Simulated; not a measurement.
We consider 1T (CdI2-type) SnSe2, described by PBEsol-D3(BJ) (PAW).

Settings: plane-wave cutoff 520 eV, 12×12×6 k mesh (along the axes of the cell as run), Fermi–Dirac smearing 0.01 eV, scalar-relativistic PAW data made under PBE.

Response to compression and expansion:

Shape and atoms are relaxed at each volume.

```
V (Å³/atom)  P (GPa)  smallest gap on the k mesh (eV)  c (Å)  a (Å)
-----------  -------  -------------------------------  -----  -----
22.953          1.80                            0.000  5.581  3.775
23.431          0.82                            0.000  5.673  3.783
23.910          0.00                            0.054  5.765  3.790
24.388         -0.76                            0.147  5.849  3.801
24.866         -1.35                            0.248  5.937  3.809
```

Measured, for comparison: band gap 0.98 eV (temperature not stated, no zero-point or thermal correction, indirect, our sources range from 0.98 to 1.06; as tabulated in Gonzalez and Oleynik (2016), arXiv:1609.04381).

Note: the bulk modulus comes from volumes at which shape and atoms were relaxed.

Spin–orbit coupling is not included; it can close the smallest gap of 0.05 eV.
